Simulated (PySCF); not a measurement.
PySCF input (TPSS/def2-TZVPD):

```python
from pyscf import gto, scf, dft

mol = gto.M(
    atom='''
    C    -0.01241639    1.32206426   -0.15805984
    O     0.00414915    0.05348056    0.61048173
    C     0.00797392   -1.09297501   -0.17315524
    H     0.86116398    1.24654712   -0.85628355
    H    -0.89501764    1.23163680   -0.84304143
    H     0.02047670   -1.98820923    0.47696201
    H    -0.88196323   -1.15369441   -0.83042416
    H     0.88880180   -1.13866028   -0.84377624
    ''',
    basis='def2-tzvpd',
    charge=-1,
    spin=0,
    verbose=4,
)

mf = dft.RKS(mol, xc='tpss').density_fit(auxbasis='def2-universal-jkfit')
mf.grids.level = 3
mf.conv_tol = 1e-9
mf.max_cycle = 100
mf.max_memory = 1500
mf.kernel()
if not mf.converged:
    mf = mf.newton()
    mf.kernel(mf.make_rdm1())
mf.analyze()
```

Output:

```
PySCF version 2.14.0

[INPUT] verbose = 4
[INPUT] num. atoms = 8
[INPUT] num. electrons = 26
[INPUT] charge = -1
[INPUT] spin (= nelec alpha-beta = 2S) = 0
[INPUT] symmetry False subgroup None
[INPUT] Mole.unit = angstrom
[INPUT] Symbol           X                Y                Z      unit          X                Y                Z       unit  Magmom
[INPUT]  1 C     -0.012416390000   1.322064260000  -0.158059840000 AA   -0.023463576556   2.498339370476  -0.298689808893 Bohr   0.0
[INPUT]  2 O      0.004149150000   0.053480560000   0.610481730000 AA    0.007840757150   0.101063611388   1.153643273751 Bohr   0.0
[INPUT]  3 C      0.007973920000  -1.092975010000  -0.173155240000 AA    0.015068524939  -2.065423429894  -0.327215980633 Bohr   0.0
[INPUT]  4 H      0.861163980000   1.246547120000  -0.856283550000 AA    1.627364070540   2.355632658165  -1.618141394470 Bohr   0.0
[INPUT]  5 H     -0.895017640000   1.231636800000  -0.843041430000 AA   -1.691338216255   2.327456236936  -1.593117414362 Bohr   0.0
[INPUT]  6 H      0.020476700000  -1.988209230000   0.476962010000 AA    0.038695354935  -3.757170923032   0.901327570722 Bohr   0.0
[INPUT]  7 H     -0.881963230000  -1.153694410000  -0.830424160000 AA   -1.666668956637  -2.180166466342  -1.569274229622 Bohr   0.0
[INPUT]  8 H      0.888801800000  -1.138660280000  -0.843776240000 AA    1.679591981020  -2.151756078121  -1.594506004015 Bohr   0.0

nuclear repulsion = 75.8206370874564
number of shells = 65
number of NR pGTOs = 214
number of NR cGTOs = 159
basis = def2-tzvpd
ecp = {}

******** <class 'pyscf.df.df_jk.DFRKS'> ********
method = DFRKS
initial guess = minao
damping factor = 0
level_shift factor = 0
DIIS = <class 'pyscf.scf.diis.CDIIS'>
diis_start_cycle = 1
diis_space = 8
diis_damp = 0
SCF conv_tol = 1e-09
SCF conv_tol_grad = None
SCF max_cycles = 100
direct_scf = False
XC library pyscf.dft.libxc version 7.1.2
    S. Lehtola, C. Steigemann, M. J. T. Oliveira, and M. A. L. Marques,  SoftwareX 7, 1–5 (2018)
XC functionals = tpss
    J. Tao, J. P. Perdew, V. N. Staroverov, and G. E. Scuseria,  Phys. Rev. Lett. 91, 146401 (2003)
    J. P. Perdew, J. Tao, V. N. Staroverov, and G. E. Scuseria,  J. Chem. Phys. 120, 6898 (2004)
    J. Tao, J. P. Perdew, V. N. Staroverov, and G. E. Scuseria,  Phys. Rev. Lett. 91, 146401 (2003)
    J. P. Perdew, J. Tao, V. N. Staroverov, and G. E. Scuseria,  J. Chem. Phys. 120, 6898 (2004)
radial grids:
    Treutler-Ahlrichs [JCP 102, 346 (1995); DOI:10.1063/1.469408] (M4) radial grids

becke partition: Becke, JCP 88, 2547 (1988); DOI:10.1063/1.454033
pruning grids: <function nwchem_prune>
grids dens level: 3
symmetrized grids: False
atomic radii adjust function: <function treutler_atomic_radii_adjust>
small_rho_cutoff = 0
Set gradient conv threshold to 3.16228e-05
Initial guess from minao.
tot grids = 91360
init E= -154.415200846732
  HOMO = -0.231884417676049  LUMO = -0.0219253072074054  gap/eV = 5.71328
[...]
cycle= 11 E= -154.441520799274  delta_E= -2.36e-10  |g|= 6.96e-06  |ddm|= 0.000398
  HOMO = 0.078350004582795  LUMO = 0.134956446442594  gap/eV = 1.54034
Extra cycle  E= -154.441520799259  delta_E= 1.57e-11  |g|= 1.17e-05  |ddm|= 8.32e-05
converged SCF energy = -154.441520799259
**** SCF Summaries ****
Total Energy =                        -154.441520799258541
Nuclear Repulsion Energy =              75.820637087456447
One-electron Energy =                 -364.722486012481056
Two-electron Energy =                  134.460328125766068
Two-electron Coulomb Energy =          155.931908569266085
DFT Exchange-Correlation Energy =      -21.471580443500013
HOMO-LUMO gap [eV] =                     1.540339740665675
**** MO energy ****
MO #1   energy= -18.6719446006443  occ= 2
MO #2   energy= -9.8431109992699   occ= 2
MO #3   energy= -9.75686750987112  occ= 2
MO #4   energy= -0.738364904086868 occ= 2
MO #5   energy= -0.443571503990164 occ= 2
MO #6   energy= -0.344658690954823 occ= 2
MO #7   energy= -0.217426359587595 occ= 2
MO #8   energy= -0.208210319541527 occ= 2
MO #9   energy= -0.203494433005473 occ= 2
MO #10  energy= -0.114911168694196 occ= 2
MO #11  energy= -0.0737608360269029 occ= 2
MO #12  energy= -0.00399500095764793 occ= 2
MO #13  energy= 0.078350004582795  occ= 2
MO #14  energy= 0.134956446442594  occ= 0
MO #15  energy= 0.178479991533605  occ= 0
MO #16  energy= 0.183468503279527  occ= 0
MO #17  energy= 0.192650543037029  occ= 0
MO #18  energy= 0.214113671349751  occ= 0
MO #19  energy= 0.230126107476848  occ= 0
MO #20  energy= 0.238330670298893  occ= 0
MO #21  energy= 0.259958978938419  occ= 0
MO #22  energy= 0.265819593052686  occ= 0
MO #23  energy= 0.273598867764331  occ= 0
MO #24  energy= 0.300227437241542  occ= 0
MO #25  energy= 0.306047463268705  occ= 0
MO #26  energy= 0.33151696972341   occ= 0
MO #27  energy= 0.34173279112856   occ= 0
MO #28  energy= 0.344593609173664  occ= 0
MO #29  energy= 0.359866694392498  occ= 0
MO #30  energy= 0.378295891272397  occ= 0
MO #31  energy= 0.398450154908379  occ= 0
MO #32  energy= 0.408274370855455  occ= 0
MO #33  energy= 0.409809140854225  occ= 0
MO #34  energy= 0.413668173621069  occ= 0
MO #35  energy= 0.422251557930164  occ= 0
MO #36  energy= 0.444739200212083  occ= 0
MO #37  energy= 0.445523866777324  occ= 0
MO #38  energy= 0.44834920199447   occ= 0
MO #39  energy= 0.46395257705579   occ= 0
MO #40  energy= 0.467401687743028  occ= 0
MO #41  energy= 0.473423347309954  occ= 0
MO #42  energy= 0.49056358054295   occ= 0
MO #43  energy= 0.49861330422913   occ= 0
MO #44  energy= 0.502359906181727  occ= 0
MO #45  energy= 0.502905665959659  occ= 0
MO #46  energy= 0.522700008088766  occ= 0
MO #47  energy= 0.544944320398749  occ= 0
MO #48  energy= 0.566624032344273  occ= 0
MO #49  energy= 0.583205177271947  occ= 0
MO #50  energy= 0.585707213088047  occ= 0
MO #51  energy= 0.611206321943282  occ= 0
MO #52  energy= 0.614483203405784  occ= 0
MO #53  energy= 0.664611942409322  occ= 0
MO #54  energy= 0.667285641652258  occ= 0
MO #55  energy= 0.689614727205075  occ= 0
MO #56  energy= 0.715755979310932  occ= 0
MO #57  energy= 0.71750714037058   occ= 0
MO #58  energy= 0.734161362069526  occ= 0
MO #59  energy= 0.751412507074587  occ= 0
MO #60  energy= 0.776601267934371  occ= 0
MO #61  energy= 0.822781530928631  occ= 0
MO #62  energy= 0.825291401080008  occ= 0
MO #63  energy= 0.835560732652069  occ= 0
MO #64  energy= 0.854191837805274  occ= 0
MO #65  energy= 0.873903023230273  occ= 0
MO #66  energy= 0.884676751041663  occ= 0
MO #67  energy= 0.916681842236905  occ= 0
MO #68  energy= 0.929010694300598  occ= 0
MO #69  energy= 1.00395773236934   occ= 0
MO #70  energy= 1.03826932644199   occ= 0
MO #71  energy= 1.05924604622409   occ= 0
MO #72  energy= 1.1419594991465    occ= 0
MO #73  energy= 1.15198763525925   occ= 0
MO #74  energy= 1.18359017161828   occ= 0
MO #75  energy= 1.22903527848906   occ= 0
MO #76  energy= 1.2330498444668    occ= 0
MO #77  energy= 1.27374201323559   occ= 0
MO #78  energy= 1.32523152153243   occ= 0
MO #79  energy= 1.33102134174421   occ= 0
MO #80  energy= 1.35417002431122   occ= 0
MO #81  energy= 1.3669701892369    occ= 0
MO #82  energy= 1.41386950830583   occ= 0
MO #83  energy= 1.46730886401835   occ= 0
MO #84  energy= 1.77773564248689   occ= 0
MO #85  energy= 1.81138743508816   occ= 0
MO #86  energy= 1.83300156363658   occ= 0
MO #87  energy= 1.87825276051767   occ= 0
MO #88  energy= 1.8790707922898    occ= 0
MO #89  energy= 1.89384760992303   occ= 0
MO #90  energy= 1.92201607956776   occ= 0
MO #91  energy= 1.94250335020371   occ= 0
MO #92  energy= 1.98788464531802   occ= 0
MO #93  energy= 2.07887591003453   occ= 0
MO #94  energy= 2.11237265712026   occ= 0
MO #95  energy= 2.13665530251292   occ= 0
MO #96  energy= 2.16342712790114   occ= 0
MO #97  energy= 2.25366687237453   occ= 0
MO #98  energy= 2.25393328441928   occ= 0
MO #99  energy= 2.29408640867991   occ= 0
MO #100 energy= 2.33348409120583   occ= 0
MO #101 energy= 2.41377129635557   occ= 0
MO #102 energy= 2.43245132911169   occ= 0
MO #103 energy= 2.50987020936545   occ= 0
MO #104 energy= 2.55228323429304   occ= 0
MO #105 energy= 2.65657949036929   occ= 0
MO #106 energy= 2.65990094775696   occ= 0
MO #107 energy= 2.67302210622337   occ= 0
[...]
```
